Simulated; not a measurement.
# The nitrogen atom (quartet): density functionals in aug-cc-pVDZ, part 2 of 2

Gaussian basis; aug-cc-pVDZ, all electrons in the functionals, frozen cores in the correlation of double hybrids and RPA. Earlier steps stand in the parts before.

## Step 11: r2SCAN0 (unrestricted)

Contents of in.yaml:

```yaml
crystal:
  periodic: [false, false, false]
  atoms:
    - {symbol: N, position_ang: [0.000000, 0.000000, 0.000000]}
basis:
  gaussian: {orbitals: aug-cc-pVDZ}
magnetization: {spin_polarized: true, initial_magnetization: 3}
hamiltonian: {xc: {name: r2SCAN0}}
```

On the command line:

```bash
> dft run in.yaml --threads 1 --pin off --events-out ev --progress --plain --max-ram 2393MiB
```

Log:

```text
Functional definition: r2SCAN0
  name "r2SCAN0"
  cite "Bursch, Neugebauer, Ehlert & Grimme, J. Chem. Phys. 156, 134105 (2022) doi:10.1063/5.0086040"
  cite "Furness, Kaplan, Ning, Perdew & Sun, J. Phys. Chem. Lett. 11, 8208 (2020) doi:10.1021/acs.jpclett.0c02405"
  cite "Furness, Kaplan, Ning, Perdew & Sun, J. Phys. Chem. Lett. 11, 9248 (2020) doi:10.1021/acs.jpclett.0c03077"
  parent r2scan
  parameter a = 0.25
  parameter k0 = 0.174
  parameter k1 = 0.065
  parameter a1 = 4.9479
  exchange = (1 - a)*r2scan_x(k0 = k0, k1 = k1, a1 = a1) + a*exact_x
  correlation = r2scan_c
196 factors; their error is unknown
mean field evaluation 1: about -1484.8627 eV, gradient 5.0e0 eV
mean field evaluation 2: about -1484.9521 eV, gradient 2.2e0 eV
mean field evaluation 4: about -1484.9772 eV, gradient 4.0e-3 eV
mean field evaluation 8: about -1484.9750 eV, gradient 1.1e-4 eV
mean field -1484.97501541 eV, -54.5718252643 hartree, gradient 5.6e-6 eV, S^2 3.754677; 0 other end points of the search recorded, 0 dependent functions left out
reference -1484.97503178 eV, -54.5718258658 hartree; 5, 2 occupied and 18, 21 virtual orbitals, 196 factors
Total energy: -1484.97503178 eV, -54.5718258658 hartree
```

It took 0.6 s on 1 thread of Intel Xeon Platinum 8488C, shared host.

From the report: ⟨S²⟩ of the determinant 3.755 (pure quartet: 3.75).

## Step 12: BHLYP (unrestricted)

Changes to in.yaml since step 11:

```diff
@@ -7,2 +7,2 @@
 magnetization: {spin_polarized: true, initial_magnetization: 3}
-hamiltonian: {xc: {name: r2SCAN0}}
+hamiltonian: {xc: {name: BHLYP}}
```

The command is unchanged.

Log:

```text
Functional definition: BHLYP
  name "BHLYP"
  cite "Becke, J. Chem. Phys. 98, 1372 (1993) doi:10.1063/1.464304"
  cite "Becke, Phys. Rev. A 38, 3098 (1988) doi:10.1103/PhysRevA.38.3098"
  cite "Lee, Yang & Parr, Phys. Rev. B 37, 785 (1988) doi:10.1103/PhysRevB.37.785"
  parameter a = 0.5
  exchange = (1 - a)*b88_x + a*exact_x
  correlation = lyp_c
230 factors; their error is unknown
mean field evaluation 1: about -1485.1446 eV, gradient 4.2e0 eV
mean field evaluation 2: about -1485.2150 eV, gradient 1.3e0 eV
mean field evaluation 4: about -1485.2238 eV, gradient 7.7e-3 eV
mean field evaluation 8: about -1485.2315 eV, gradient 2.3e-4 eV
mean field -1485.23147853 eV, -54.5812501099 hartree, gradient 1.3e-5 eV, S^2 3.754088; 0 other end points of the search recorded, 0 dependent functions left out
reference -1485.23160106 eV, -54.5812546127 hartree; 5, 2 occupied and 18, 21 virtual orbitals, 230 factors
Total energy: -1485.23160106 eV, -54.5812546127 hartree
```

Wall time 0.36 s (1 thread of Intel Xeon Platinum 8488C, shared host).

From the report: ⟨S²⟩ of the determinant 3.754 (pure quartet: 3.75).

## Step 13: CAM-B3LYP (unrestricted)

Changes to in.yaml since step 12:

```diff
@@ -7,2 +7,2 @@
 magnetization: {spin_polarized: true, initial_magnetization: 3}
-hamiltonian: {xc: {name: BHLYP}}
+hamiltonian: {xc: {name: CAM-B3LYP}}
```

The command is unchanged.

Log, shortened:

```text
Functional definition: CAM-B3LYP
  name "CAM-B3LYP"
  cite "Yanai, Tew & Handy, Chem. Phys. Lett. 393, 51 (2004) doi:10.1016/j.cplett.2004.06.011"
  cite "Iikura, Tsuneda, Yanai & Hirao, J. Chem. Phys. 115, 3540 (2001) doi:10.1063/1.1383587"
  cite "Becke, Phys. Rev. A 38, 3098 (1988) doi:10.1103/PhysRevA.38.3098"
  cite "Lee, Yang & Parr, Phys. Rev. B 37, 785 (1988) doi:10.1103/PhysRevB.37.785"
  cite "Vosko, Wilk & Nusair, Can. J. Phys. 58, 1200 (1980) doi:10.1139/p80-159"
[...]
  # Exact exchange under (alpha + beta erf(omega r))/r, Becke's under what is left of 1/r.
[...]
196 factors; their error is unknown
55 factors; integrals over basis functions are off by at most 4.0e-6 eV
[...]
mean field -1484.98935941 eV, -54.5723523965 hartree, gradient 9.3e-6 eV, S^2 3.753087; 0 other end points of the search recorded, 0 dependent functions left out
reference -1484.98944238 eV, -54.5723554455 hartree; 5, 2 occupied and 18, 21 virtual orbitals, 196 factors
Total energy: -1484.98944238 eV, -54.5723554455 hartree
```

It took 0.39 s on 1 thread of Intel Xeon Platinum 8488C, shared host.

From the report: ⟨S²⟩ of the determinant 3.753 (pure quartet: 3.75).

## Step 14: wB97X-V (unrestricted)

Changes to in.yaml since step 13:

```diff
@@ -7,2 +7,2 @@
 magnetization: {spin_polarized: true, initial_magnetization: 3}
-hamiltonian: {xc: {name: CAM-B3LYP}}
+hamiltonian: {xc: {name: wB97X-V}}
```

Same command.

Log, shortened:

```text
Functional definition: wB97X-V
  name "wB97X-V"
  cite "Mardirossian & Head-Gordon, Phys. Chem. Chem. Phys. 16, 9904 (2014) doi:10.1039/C3CP54374A"
  cite "Becke, J. Chem. Phys. 107, 8554 (1997) doi:10.1063/1.475007"
  cite "Vydrov & Van Voorhis, J. Chem. Phys. 133, 244103 (2010) doi:10.1063/1.3521275"
[...]
      + integral(e_c_pw_opposite_spin*poly(b97_u_opposite, cos0, cos1)) + vv10(b, c)
196 factors; their error is unknown
45 factors; integrals over basis functions are off by at most 1.4e-4 eV
[...]
mean field -1485.12020169 eV, -54.5771607615 hartree, gradient 3.0e-5 eV, S^2 3.753228; 0 other end points of the search recorded, 0 dependent functions left out
reference -1485.12020401 eV, -54.5771608469 hartree; 5, 2 occupied and 18, 21 virtual orbitals, 196 factors
Total energy: -1485.12020401 eV, -54.5771608469 hartree
```

It took 0.93 s on 1 thread of Intel Xeon Platinum 8488C, shared host.

From the report: ⟨S²⟩ of the determinant 3.753 (pure quartet: 3.75).

## Step 15: wB97M-V (unrestricted)

Changes to in.yaml since step 14:

```diff
@@ -7,2 +7,3 @@
 magnetization: {spin_polarized: true, initial_magnetization: 3}
-hamiltonian: {xc: {name: wB97X-V}}
+hamiltonian: {xc: {name: wB97M-V}}
+output: {orbitals: {seedname: orbitals}}
```

Same command.

Log, shortened:

```text
Functional definition: wB97M-V
  name "wB97M-V"
  cite "Mardirossian & Head-Gordon, J. Chem. Phys. 144, 214110 (2016) doi:10.1063/1.4952647"
  cite "Becke, J. Chem. Phys. 107, 8554 (1997) doi:10.1063/1.475007"
  cite "Vydrov & Van Voorhis, J. Chem. Phys. 133, 244103 (2010) doi:10.1063/1.3521275"
  # Of w^i u^j: cxij and so on, Table III.
[...]
  gx(w, u) = 1 - cx + cx01*u + cx10*w
  gss(w, u) = css00 + css04*u^4 + css10*w + css20*w^2 + css43*w^4*u^3
  gos(w, u) = cos00 + cos10*w + (cos20 + cos21*u)*w^2 + (cos60 + cos61*u)*w^6
[...]
      + integral(e_c_pw_mod_opposite_spin*gos(b97_w_opposite, b97_u_opposite)) + vv10(b, c)
196 factors; their error is unknown
45 factors; integrals over basis functions are off by at most 1.4e-4 eV
[...]
mean field -1485.26999470 eV, -54.5826655532 hartree, gradient 1.4e-5 eV, S^2 3.753006; 0 other end points of the search recorded, 0 dependent functions left out
reference -1485.27003450 eV, -54.5826670156 hartree; 5, 2 occupied and 18, 21 virtual orbitals, 196 factors
Total energy: -1485.27003450 eV, -54.5826670156 hartree
```

Run time: 0.96 s. Hardware: 1 thread of Intel Xeon Platinum 8488C, shared host.

From the report: ⟨S²⟩ of the determinant 3.753 (pure quartet: 3.75).

## Step 16: HSE06 (unrestricted)

Changes to in.yaml since step 15:

```diff
@@ -7,3 +7,2 @@
 magnetization: {spin_polarized: true, initial_magnetization: 3}
-hamiltonian: {xc: {name: wB97M-V}}
-output: {orbitals: {seedname: orbitals}}
+hamiltonian: {xc: {name: HSE06}}
```

The command is unchanged.

Log, shortened:

```text
Functional definition: HSE06
  name "HSE06"
  cite "Heyd, Scuseria & Ernzerhof, J. Chem. Phys. 118, 8207 (2003) doi:10.1063/1.1564060"
  cite "Krukau, Vydrov, Izmaylov & Scuseria, J. Chem. Phys. 125, 224106 (2006) doi:10.1063/1.2404663"
  cite "Heyd & Scuseria, J. Chem. Phys. 120, 7274 (2004) doi:10.1063/1.1668634"
  cite "Ernzerhof & Perdew, J. Chem. Phys. 109, 3313 (1998) doi:10.1063/1.476928"
  cite "Perdew, Burke & Ernzerhof, Phys. Rev. Lett. 77, 3865 (1996) doi:10.1103/PhysRevLett.77.3865"
  parent pbe
[...]
  # The whole range is PBE's own exchange, as in plane waves. The composition of these papers is wPBEh.
[...]
196 factors; their error is unknown
15 factors; integrals over basis functions are off by at most 7.2e-5 eV
[...]
mean field -1483.88540723 eV, -54.5317829022 hartree, gradient 4.6e-5 eV, S^2 3.752826; 0 other end points of the search recorded, 0 dependent functions left out
reference -1483.88545398 eV, -54.5317846202 hartree; 5, 2 occupied and 18, 21 virtual orbitals, 196 factors
Total energy: -1483.88545398 eV, -54.5317846202 hartree
```

Wall time 0.66 s (1 thread of Intel Xeon Platinum 8488C, shared host).

From the report: ⟨S²⟩ of the determinant 3.753 (pure quartet: 3.75).

## Step 17: B2PLYP (unrestricted)

Changes to in.yaml since step 16:

```diff
@@ -7,2 +7,3 @@
 magnetization: {spin_polarized: true, initial_magnetization: 3}
-hamiltonian: {xc: {name: HSE06}}
+hamiltonian: {xc: {name: B2PLYP}}
+correlation: {electrons: outside_noble_gas}
```

The command is unchanged.

Log, shortened:

```text
Functional definition: B2PLYP
  name "B2PLYP"
  cite "Grimme, J. Chem. Phys. 124, 034108 (2006) doi:10.1063/1.2148954"
  cite "Becke, Phys. Rev. A 38, 3098 (1988) doi:10.1103/PhysRevA.38.3098"
  cite "Lee, Yang & Parr, Phys. Rev. B 37, 785 (1988) doi:10.1103/PhysRevB.37.785"
[...]
122 factors; integrals over basis functions are off by at most 9.0e-5 eV
[...]
mean field -1483.82503362 eV, -54.5295642126 hartree, gradient 2.5e-6 eV, S^2 3.754509; 0 other end points of the search recorded, 0 dependent functions left out
1 core orbitals not correlated: weight in the atoms' cores, before any rotation towards them, 1.000 or more for the frozen orbitals, at most 0.000 for the correlated occupied ones
reference -1483.82514885 eV, -54.5295684476 hartree; 4, 1 occupied and 18, 21 virtual orbitals, 122 factors
second order -2.44296874 eV of doubles, -0.00000000 eV of singles
Total energy: -1484.48475042 eV, -54.5538083579 hartree
```

Run time: 0.63 s. Hardware: 1 thread of Intel Xeon Platinum 8488C, shared host.

From the report: ⟨S²⟩ of the determinant 3.755 (pure quartet: 3.75).

## Step 18: PBE-QIDH (unrestricted)

Changes to in.yaml since step 17:

```diff
@@ -7,3 +7,3 @@
 magnetization: {spin_polarized: true, initial_magnetization: 3}
-hamiltonian: {xc: {name: B2PLYP}}
+hamiltonian: {xc: {name: PBE-QIDH}}
 correlation: {electrons: outside_noble_gas}
```

The command is unchanged.

Log, shortened:

```text
Functional definition: PBE-QIDH
  name "PBE-QIDH"
  cite "Brémond, Sancho-García, Pérez-Jiménez & Adamo, J. Chem. Phys. 141, 031101 (2014) doi:10.1063/1.4890314"
  cite "Perdew, Burke & Ernzerhof, Phys. Rev. Lett. 77, 3865 (1996) doi:10.1103/PhysRevLett.77.3865"
[...]
122 factors; integrals over basis functions are off by at most 9.0e-5 eV
[...]
mean field -1482.93772733 eV, -54.4969563080 hartree, gradient 1.0e-5 eV, S^2 3.754410; 0 other end points of the search recorded, 0 dependent functions left out
1 core orbitals not correlated: weight in the atoms' cores, before any rotation towards them, 1.000 or more for the frozen orbitals, at most 0.000 for the correlated occupied ones
reference -1482.93774277 eV, -54.4969568754 hartree; 4, 1 occupied and 18, 21 virtual orbitals, 122 factors
second order -2.28128357 eV of doubles, -0.00000000 eV of singles
Total energy: -1483.69817062 eV, -54.5249020836 hartree
```

Wall time 1.1 s (1 thread of Intel Xeon Platinum 8488C, shared host).

From the report: ⟨S²⟩ of the determinant 3.754 (pure quartet: 3.75).

## Step 19: RPA-PBE

Contents of in.yaml:

```yaml
crystal:
  periodic: [false, false, false]
  atoms:
    - {symbol: N, position_ang: [0.000000, 0.000000, 0.000000]}
basis:
  gaussian: {orbitals: aug-cc-pVDZ}
magnetization: {spin_polarized: true, initial_magnetization: 3}
hamiltonian: {xc: {name: PBE}}
correlation: {method: rpa, electrons: outside_noble_gas}
```

The command is unchanged.

Log:

```text
Functional definition: PBE
  name "PBE"
  cite "Perdew, Burke & Ernzerhof, Phys. Rev. Lett. 77, 3865 (1996) doi:10.1103/PhysRevLett.77.3865"
  parent pbe
  parameter kappa = 0.804
  parameter beta = 0.06672455060314922
  exchange = pbe_x(kappa = kappa, mu = beta*pi^2/3)
  correlation = pbe_c(beta = beta)
122 factors; integrals over basis functions are off by at most 9.0e-5 eV
mean field evaluation 1: about -1483.2811 eV, gradient 8.1e0 eV
mean field evaluation 2: about -1483.2800 eV, gradient 8.1e0 eV
mean field evaluation 4: about -1483.6356 eV, gradient 8.3e-2 eV
mean field evaluation 8: about -1483.6355 eV, gradient 6.7e-5 eV
mean field -1483.63547872 eV, -54.5225981989 hartree, gradient 5.5e-6 eV, S^2 3.752379; 0 other end points of the search recorded, 0 dependent functions left out
1 core orbitals not correlated: weight in the atoms' cores, before any rotation towards them, 1.000 or more for the frozen orbitals, at most 0.000 for the correlated occupied ones
reference -1480.02896972 eV, -54.3900614376 hartree; 4, 1 occupied and 18, 21 virtual orbitals, 122 factors
Total energy: -1484.20616478 eV, -54.5435705244 hartree
```

It took 1.4 s on 1 thread of Intel Xeon Platinum 8488C, shared host.

From the report: ⟨S²⟩ of the determinant 3.752 (pure quartet: 3.75).

## Step 20: Side by side

| functional | energy (eV) | ⟨S²⟩ | time |
| --- | --- | --- | --- |
| SPW92 | -1472.6327 | 3.753 | 0.15 s |
| PBE | -1483.6355 | 3.752 | 0.27 s |
| BLYP | -1485.1639 | 3.753 | 0.24 s |
| revPBE | -1485.1573 | 3.753 | 0.24 s |
| r2SCAN | -1484.9574 | 3.754 | 0.57 s |
| B97M-V | -1485.4657 | 3.756 | 0.54 s |
| PBE0 | -1483.9606 | 3.753 | 0.39 s |
| B3LYP | -1485.5741 | 3.753 | 0.24 s |
| r2SCANh | -1484.9640 | 3.755 | 0.63 s |
| r2SCAN0 | -1484.9750 | 3.755 | 0.6 s |
| BHLYP | -1485.2316 | 3.754 | 0.36 s |
| CAM-B3LYP | -1484.9894 | 3.753 | 0.39 s |
| wB97X-V | -1485.1202 | 3.753 | 0.93 s |
| wB97M-V | -1485.2700 | 3.753 | 0.96 s |
| HSE06 | -1483.8855 | 3.753 | 0.66 s |
| B2PLYP | -1484.4848 | 3.755 | 0.63 s |
| PBE-QIDH | -1483.6982 | 3.754 | 1.1 s |
| RPA-PBE | -1484.2062 | 3.752 | 1.4 s |

Orbital levels of the runs that wrote orbitals: PBE HOMO -8.29, LUMO -4.11 eV; PBE0 HOMO -10.21, LUMO -2.35 eV; wB97M-V HOMO -12.53, LUMO -0.43 eV.

## Step 21: What came out

The summary covers parts 1 to 2.

| quantity | value |
| --- | --- |
| spread of total energies | 12.9 eV |
| quickest, slowest | SPW92 0.15 s, RPA-PBE 1.4 s |

Total energies of different functionals can't be ranked; only differences within one functional count. These atomic energies are the zero for atomisation energies at the same level.
